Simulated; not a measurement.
# AlP₂H (triplet): PBE, r2SCAN, PBE0, B3LYP over vertical spin and charge gaps and displaced geometries, cc-pVDZ

Aim: run AlP₂H (triplet) with these functionals over vertical spin and charge gaps and displaced geometries, and hold them against the top wave-function level at the same points.

Computed with an electronic-structure code, Gaussian basis. Level: cc-pVDZ, all electrons in the functionals.

To be run: PBE, r2SCAN, PBE0, B3LYP, at charge 0, triplet; charge 0, singlet; charge 0, quintet; charge 1, doublet; charge 1, quartet; displaced geometry v1; displaced geometry v2.

30 further runs of the same task are left out: 4 for a known fault of the program, 9 that didn't finish, 17 set aside as unsound or not needed.

### 1 What is computed

The geometry is a PBE0/def2-TZVP stationary point (not a proven minimum).

4 atoms, charge 0, spin multiplicity 3.

Atoms are counted from 1 here; the program's logs count them from 0.

Bond lengths: Al1–P2 2.381 Å, P2–P3 2.081 Å, P2–H4 1.418 Å. Angles: Al1–P2–P3 143.2°, Al1–P2–H4 108.7°, P3–P2–H4 108.1°.

No dispersion term is added. B3LYP takes the VWN-RPA correlation.

The geometry shown and the zero of energy belong to the point charge 0, triplet. The yardstick, UCCSDT(Q), and other wave-function levels (R restricted, U unrestricted, valence and pair active spaces) come from earlier runs.

### 2 PBE, charge 0, triplet

The input, in.yaml:

```yaml
crystal:
  periodic: [false, false, false]
  atoms:
    - {symbol: Al, position_ang: [0.000000, -0.262630, 2.268004]}
    - {symbol: P, position_ang: [0.000000, 0.435657, -0.007922]}
    - {symbol: P, position_ang: [0.000000, -0.267170, -1.966206]}
    - {symbol: H, position_ang: [0.000000, 1.852797, -0.047687]}
basis:
  gaussian: {orbitals: cc-pVDZ}
magnetization: {spin_polarized: true, initial_magnetization: 2}
hamiltonian: {xc: {name: PBE}}
output: {orbitals: {seedname: orbitals}}
```

Launch:

```console
dft run in.yaml --threads 1 --pin off --events-out ev --progress --plain --max-ram 2393MiB
```

Standard output, cut to the lines that bear on the results:

```text
Functional definition: PBE
  name "PBE"
  cite "Perdew, Burke & Ernzerhof, Phys. Rev. Lett. 77, 3865 (1996) doi:10.1103/PhysRevLett.77.3865"
  parent pbe
[...]
611 factors; integrals over basis functions are off by at most 1.2e-3 eV
[...]
mean field -25176.52603835 eV, -925.2202666470 hartree, gradient 1.6e-5 eV, S^2 2.008895; 6 other end points of the search recorded, 0 dependent functions left out
reference -25176.52607269 eV, -925.2202679092 hartree; 23, 21 occupied and 36, 38 virtual orbitals, 611 factors
Total energy: -25176.52607269 eV, -925.2202679092 hartree
```

Run time: 5 s. Hardware: 1 thread of Arm Neoverse V2, shared host.

From the report: ⟨S²⟩ of the determinant 2.009 (pure triplet: 2.00).

### 3 PBE, charge 0, singlet

Changes to in.yaml since step 2:

```diff
@@ -9,3 +9,3 @@
   gaussian: {orbitals: cc-pVDZ}
-magnetization: {spin_polarized: true, initial_magnetization: 2}
+magnetization: {spin_polarized: true, initial_magnetization: 0}
 hamiltonian: {xc: {name: PBE}}
```

Same command.

Standard output, cut to the lines that bear on the results:

```text
Functional definition: PBE
  name "PBE"
  cite "Perdew, Burke & Ernzerhof, Phys. Rev. Lett. 77, 3865 (1996) doi:10.1103/PhysRevLett.77.3865"
  parent pbe
[...]
611 factors; integrals over basis functions are off by at most 1.2e-3 eV
[...]
mean field -25176.47096014 eV, -925.2182425603 hartree, gradient 1.0e-5 eV, S^2 0.736323; 12 other end points of the search recorded, 0 dependent functions left out
reference -25176.47099253 eV, -925.2182437504 hartree; 22, 22 occupied and 37, 37 virtual orbitals, 611 factors
Total energy: -25176.47099253 eV, -925.2182437504 hartree
```

Run time: 19 s. Hardware: 1 thread of Arm Neoverse V2, shared host.

From the report: ⟨S²⟩ of the determinant 0.736 (pure singlet: 0.00). The determinant is far from a pure spin state, so its energy mixes those of several spin states (harmless only where they are near-degenerate, as at dissociation).

From charge 0, triplet: +0.055 eV.

### 4 PBE, charge 0, quintet

Changes to in.yaml since step 3:

```diff
@@ -9,3 +9,3 @@
   gaussian: {orbitals: cc-pVDZ}
-magnetization: {spin_polarized: true, initial_magnetization: 0}
+magnetization: {spin_polarized: true, initial_magnetization: 4}
 hamiltonian: {xc: {name: PBE}}
```

Same command.

Standard output, cut to the lines that bear on the results:

```text
Functional definition: PBE
  name "PBE"
  cite "Perdew, Burke & Ernzerhof, Phys. Rev. Lett. 77, 3865 (1996) doi:10.1103/PhysRevLett.77.3865"
  parent pbe
[...]
611 factors; integrals over basis functions are off by at most 1.2e-3 eV
[...]
mean field -25174.46979966 eV, -925.1447012690 hartree, gradient 3.9e-5 eV, S^2 6.011889; 10 other end points of the search recorded, 0 dependent functions left out
reference -25174.46983633 eV, -925.1447026165 hartree; 24, 20 occupied and 35, 39 virtual orbitals, 611 factors
Total energy: -25174.46983633 eV, -925.1447026165 hartree
```

Run time: 9.5 s. Hardware: 1 thread of Arm Neoverse V2, shared host.

From the report: ⟨S²⟩ of the determinant 6.012 (pure quintet: 6.00).

From charge 0, triplet: +2.056 eV.

### 5 PBE, charge 1, doublet

Changes to in.yaml since step 4:

```diff
@@ -9,3 +9,4 @@
   gaussian: {orbitals: cc-pVDZ}
-magnetization: {spin_polarized: true, initial_magnetization: 4}
+total_charge: 1
+magnetization: {spin_polarized: true, initial_magnetization: 1}
 hamiltonian: {xc: {name: PBE}}
```

The command is unchanged.

Standard output, cut to the lines that bear on the results:

```text
Functional definition: PBE
  name "PBE"
  cite "Perdew, Burke & Ernzerhof, Phys. Rev. Lett. 77, 3865 (1996) doi:10.1103/PhysRevLett.77.3865"
  parent pbe
[...]
611 factors; integrals over basis functions are off by at most 1.2e-3 eV
[...]
mean field -25169.53801834 eV, -924.9634616484 hartree, gradient 2.4e-5 eV, S^2 0.770473; 14 other end points of the search recorded, 0 dependent functions left out
reference -25169.53805155 eV, -924.9634628689 hartree; 22, 21 occupied and 37, 38 virtual orbitals, 611 factors
Total energy: -25169.53805155 eV, -924.9634628689 hartree
```

Run time: 15 s. Hardware: 1 thread of Arm Neoverse V2, shared host.

From the report: ⟨S²⟩ of the determinant 0.770 (pure doublet: 0.75).

From charge 0, triplet: +6.988 eV.

### 6 PBE, charge 1, quartet

Changes to in.yaml since step 5:

```diff
@@ -10,3 +10,3 @@
 total_charge: 1
-magnetization: {spin_polarized: true, initial_magnetization: 1}
+magnetization: {spin_polarized: true, initial_magnetization: 3}
 hamiltonian: {xc: {name: PBE}}
```

Same command.

Standard output, cut to the lines that bear on the results:

```text
Functional definition: PBE
  name "PBE"
  cite "Perdew, Burke & Ernzerhof, Phys. Rev. Lett. 77, 3865 (1996) doi:10.1103/PhysRevLett.77.3865"
  parent pbe
[...]
611 factors; integrals over basis functions are off by at most 1.2e-3 eV
[...]
mean field -25168.15504024 eV, -924.9126381406 hartree, gradient 1.4e-5 eV, S^2 3.767982; 11 other end points of the search recorded, 0 dependent functions left out
reference -25168.15507799 eV, -924.9126395277 hartree; 23, 20 occupied and 36, 39 virtual orbitals, 611 factors
Total energy: -25168.15507799 eV, -924.9126395277 hartree
```

Run time: 11 s. Hardware: 1 thread of Arm Neoverse V2, shared host.

From the report: ⟨S²⟩ of the determinant 3.768 (pure quartet: 3.75).

From charge 0, triplet: +8.371 eV.

### 7 PBE, displaced geometry v1

The input, in.yaml:

```yaml
crystal:
  periodic: [false, false, false]
  atoms:
    - {symbol: Al, position_ang: [-0.015323, -0.271717, 2.290630]}
    - {symbol: P, position_ang: [-0.016148, 0.410427, 0.003551]}
    - {symbol: P, position_ang: [0.031808, -0.233090, -1.997346]}
    - {symbol: H, position_ang: [-0.071030, 1.824060, -0.049025]}
basis:
  gaussian: {orbitals: cc-pVDZ}
magnetization: {spin_polarized: true, initial_magnetization: 2}
hamiltonian: {xc: {name: PBE}}
output: {orbitals: {seedname: orbitals}}
```

Same command.

Standard output, cut to the lines that bear on the results:

```text
Functional definition: PBE
  name "PBE"
  cite "Perdew, Burke & Ernzerhof, Phys. Rev. Lett. 77, 3865 (1996) doi:10.1103/PhysRevLett.77.3865"
  parent pbe
[...]
611 factors; integrals over basis functions are off by at most 1.3e-3 eV
[...]
mean field -25176.53438526 eV, -925.2205733904 hartree, gradient 4.9e-5 eV, S^2 2.009072; 5 other end points of the search recorded, 0 dependent functions left out
reference -25176.53441967 eV, -925.2205746548 hartree; 23, 21 occupied and 36, 38 virtual orbitals, 611 factors
Total energy: -25176.53441967 eV, -925.2205746548 hartree
```

It took 5.5 s on 1 thread of Arm Neoverse V2, shared host.

From the report: ⟨S²⟩ of the determinant 2.009 (pure triplet: 2.00).

From charge 0, triplet: -0.008 eV.

### 8 PBE, displaced geometry v2

The input, in.yaml:

```yaml
crystal:
  periodic: [false, false, false]
  atoms:
    - {symbol: Al, position_ang: [0.087233, -0.256343, 2.262593]}
    - {symbol: P, position_ang: [-0.077641, 0.450318, -0.001739]}
    - {symbol: P, position_ang: [-0.001020, -0.284933, -1.968203]}
    - {symbol: H, position_ang: [0.082088, 1.779765, -0.031470]}
basis:
  gaussian: {orbitals: cc-pVDZ}
magnetization: {spin_polarized: true, initial_magnetization: 2}
hamiltonian: {xc: {name: PBE}}
output: {orbitals: {seedname: orbitals}}
```

Same command.

Standard output, cut to the lines that bear on the results:

```text
Functional definition: PBE
  name "PBE"
  cite "Perdew, Burke & Ernzerhof, Phys. Rev. Lett. 77, 3865 (1996) doi:10.1103/PhysRevLett.77.3865"
  parent pbe
[...]
610 factors; integrals over basis functions are off by at most 1.0e-3 eV
[...]
mean field -25176.41666965 eV, -925.2162474217 hartree, gradient 7.9e-5 eV, S^2 2.008738; 4 other end points of the search recorded, 0 dependent functions left out
reference -25176.41670396 eV, -925.2162486824 hartree; 23, 21 occupied and 36, 38 virtual orbitals, 610 factors
Total energy: -25176.41670396 eV, -925.2162486824 hartree
```

Wall time 3 s (1 thread of Arm Neoverse V2, shared host).

From the report: ⟨S²⟩ of the determinant 2.009 (pure triplet: 2.00).

From charge 0, triplet: +0.109 eV.

### 9 r2SCAN, charge 0, triplet

The input, in.yaml:

```yaml
crystal:
  periodic: [false, false, false]
  atoms:
    - {symbol: Al, position_ang: [0.000000, -0.262630, 2.268004]}
    - {symbol: P, position_ang: [0.000000, 0.435657, -0.007922]}
    - {symbol: P, position_ang: [0.000000, -0.267170, -1.966206]}
    - {symbol: H, position_ang: [0.000000, 1.852797, -0.047687]}
basis:
  gaussian: {orbitals: cc-pVDZ}
magnetization: {spin_polarized: true, initial_magnetization: 2}
hamiltonian: {xc: {name: r2SCAN}}
```

Launched as before.

Standard output, cut to the lines that bear on the results:

```text
Functional definition: r2SCAN
  name "r2SCAN"
  cite "Furness, Kaplan, Ning, Perdew & Sun, J. Phys. Chem. Lett. 11, 8208 (2020) doi:10.1021/acs.jpclett.0c02405"
  cite "Furness, Kaplan, Ning, Perdew & Sun, J. Phys. Chem. Lett. 11, 9248 (2020) doi:10.1021/acs.jpclett.0c03077"
  parent r2scan
[...]
611 factors; integrals over basis functions are off by at most 1.2e-3 eV
[...]
mean field -25186.53795087 eV, -925.5881976459 hartree, gradient 3.7e-5 eV, S^2 2.018530; 5 other end points of the search recorded, 0 dependent functions left out
reference -25186.53796289 eV, -925.5881980876 hartree; 23, 21 occupied and 36, 38 virtual orbitals, 611 factors
Total energy: -25186.53796289 eV, -925.5881980876 hartree
```

It took 12 s on 1 thread of Arm Neoverse V2, shared host.

From the report: ⟨S²⟩ of the determinant 2.019 (pure triplet: 2.00).

### 10 r2SCAN, charge 0, singlet

Changes to in.yaml since step 9:

```diff
@@ -9,3 +9,4 @@
   gaussian: {orbitals: cc-pVDZ}
-magnetization: {spin_polarized: true, initial_magnetization: 2}
+magnetization: {spin_polarized: true, initial_magnetization: 0}
 hamiltonian: {xc: {name: r2SCAN}}
+output: {forces: true}
```

Launched as before.

Standard output:

```text
Functional definition: r2SCAN
  name "r2SCAN"
  cite "Furness, Kaplan, Ning, Perdew & Sun, J. Phys. Chem. Lett. 11, 8208 (2020) doi:10.1021/acs.jpclett.0c02405"
  cite "Furness, Kaplan, Ning, Perdew & Sun, J. Phys. Chem. Lett. 11, 9248 (2020) doi:10.1021/acs.jpclett.0c03077"
  parent r2scan
  parameter k0 = 0.174
  parameter k1 = 0.065
  parameter a1 = 4.9479
  exchange = r2scan_x(k0 = k0, k1 = k1, a1 = a1)
  correlation = r2scan_c
611 factors; integrals over basis functions are off by at most 1.2e-3 eV
mean field evaluation 1: about -25184.9644 eV, gradient 1.1e1 eV
mean field evaluation 2: about -25148.4251 eV, gradient 5.2e1 eV
mean field evaluation 4: about -25186.0367 eV, gradient 3.6e0 eV
mean field evaluation 8: about -25186.1404 eV, gradient 4.4e-2 eV
mean field evaluation 16: about -25186.2180 eV, gradient 6.0e-1 eV
mean field evaluation 32: about -25186.1184 eV, gradient 1.1e0 eV
mean field evaluation 64: about -25184.3811 eV, gradient 3.6e0 eV
mean field evaluation 96: about -25186.1402 eV, gradient 6.5e-2 eV
mean field evaluation 128: about -25184.6047 eV, gradient 6.7e-1 eV
mean field evaluation 160: about -25186.1490 eV, gradient 1.9e0 eV
mean field -25186.41796467 eV, -925.5837882343 hartree, gradient 3.4e-6 eV, S^2 0.821596; 14 other end points of the search recorded, 0 dependent functions left out
the calculation of the forces begins
reference -25186.41797639 eV, -925.5837886652 hartree; 22, 22 occupied and 37, 37 virtual orbitals, 611 factors
Total energy: -25186.41797639 eV, -925.5837886652 hartree
Atom 0 at     0.000000    -0.262630     2.268004 Å, force     0.000000    -0.145224     0.335971 eV/Å
Atom 1 at     0.000000     0.435657    -0.007922 Å, force     0.000001    -0.169091    -0.739986 eV/Å
Atom 2 at     0.000000    -0.267170    -1.966206 Å, force    -0.000000    -0.135893     0.198233 eV/Å
Atom 3 at     0.000000     1.852797    -0.047687 Å, force    -0.000001     0.450208     0.205782 eV/Å
Dipole moment:     0.000000     0.094846     0.495035 e Å
```

It took 50 s on 1 thread of Arm Neoverse V2, shared host.

From the report: ⟨S²⟩ of the determinant 0.822 (pure singlet: 0.00). The determinant is far from a pure spin state, so its energy mixes those of several spin states (harmless only where they are near-degenerate, as at dissociation).

From charge 0, triplet: +0.120 eV.

### 11 r2SCAN, charge 0, quintet

Changes to in.yaml since step 10:

```diff
@@ -9,4 +9,3 @@
   gaussian: {orbitals: cc-pVDZ}
-magnetization: {spin_polarized: true, initial_magnetization: 0}
+magnetization: {spin_polarized: true, initial_magnetization: 4}
 hamiltonian: {xc: {name: r2SCAN}}
-output: {forces: true}
```

The command is unchanged.

Standard output, cut to the lines that bear on the results:

```text
Functional definition: r2SCAN
  name "r2SCAN"
  cite "Furness, Kaplan, Ning, Perdew & Sun, J. Phys. Chem. Lett. 11, 8208 (2020) doi:10.1021/acs.jpclett.0c02405"
  cite "Furness, Kaplan, Ning, Perdew & Sun, J. Phys. Chem. Lett. 11, 9248 (2020) doi:10.1021/acs.jpclett.0c03077"
  parent r2scan
[...]
611 factors; integrals over basis functions are off by at most 1.2e-3 eV
[...]
mean field -25184.71434904 eV, -925.5211815147 hartree, gradient 4.9e-5 eV, S^2 6.023198; 6 other end points of the search recorded, 0 dependent functions left out
reference -25184.71436183 eV, -925.5211819846 hartree; 24, 20 occupied and 35, 39 virtual orbitals, 611 factors
Total energy: -25184.71436183 eV, -925.5211819846 hartree
```

Run time: 15 s. Hardware: 1 thread of Arm Neoverse V2, shared host.

From the report: ⟨S²⟩ of the determinant 6.023 (pure quintet: 6.00).

From charge 0, triplet: +1.824 eV.

### 12 r2SCAN, charge 1, doublet

Changes to in.yaml since step 11:

```diff
@@ -9,3 +9,5 @@
   gaussian: {orbitals: cc-pVDZ}
-magnetization: {spin_polarized: true, initial_magnetization: 4}
+total_charge: 1
+magnetization: {spin_polarized: true, initial_magnetization: 1}
 hamiltonian: {xc: {name: r2SCAN}}
+output: {forces: true}
```

Same command.

Standard output:

```text
Functional definition: r2SCAN
  name "r2SCAN"
  cite "Furness, Kaplan, Ning, Perdew & Sun, J. Phys. Chem. Lett. 11, 8208 (2020) doi:10.1021/acs.jpclett.0c02405"
  cite "Furness, Kaplan, Ning, Perdew & Sun, J. Phys. Chem. Lett. 11, 9248 (2020) doi:10.1021/acs.jpclett.0c03077"
  parent r2scan
  parameter k0 = 0.174
  parameter k1 = 0.065
  parameter a1 = 4.9479
  exchange = r2scan_x(k0 = k0, k1 = k1, a1 = a1)
  correlation = r2scan_c
611 factors; integrals over basis functions are off by at most 1.2e-3 eV
mean field evaluation 1: about -25161.3118 eV, gradient 3.4e1 eV
mean field evaluation 2: about -24990.1834 eV, gradient 1.1e2 eV
mean field evaluation 4: about -25178.0946 eV, gradient 1.2e1 eV
mean field evaluation 8: about -25179.3348 eV, gradient 2.6e-1 eV
mean field evaluation 16: about -25179.3312 eV, gradient 2.7e-3 eV
mean field evaluation 32: about -25176.3619 eV, gradient 1.1e1 eV
mean field evaluation 64: about -25178.4131 eV, gradient 2.9e-1 eV
mean field evaluation 96: about -25179.1452 eV, gradient 1.4e0 eV
mean field -25179.33116156 eV, -925.3233530236 hartree, gradient 1.2e-5 eV, S^2 0.802906; 12 other end points of the search recorded, 0 dependent functions left out
the calculation of the forces begins
reference -25179.33117333 eV, -925.3233534562 hartree; 22, 21 occupied and 37, 38 virtual orbitals, 611 factors
Total energy: -25179.33117333 eV, -925.3233534562 hartree
Atom 0 at     0.000000    -0.262630     2.268004 Å, force    -0.000000    -0.613011     1.959240 eV/Å
Atom 1 at     0.000000     0.435657    -0.007922 Å, force    -0.000000    -0.090875    -2.838906 eV/Å
Atom 2 at     0.000000    -0.267170    -1.966206 Å, force     0.000000     0.312161     0.896497 eV/Å
Atom 3 at     0.000000     1.852797    -0.047687 Å, force     0.000000     0.391725    -0.016830 eV/Å
Dipole moment:    -0.000000     0.035265     0.476434 e Å
```

Run time: 29 s. Hardware: 1 thread of Arm Neoverse V2, shared host.

From the report: ⟨S²⟩ of the determinant 0.803 (pure doublet: 0.75).

From charge 0, triplet: +7.207 eV.

[end of part 1 of 3]
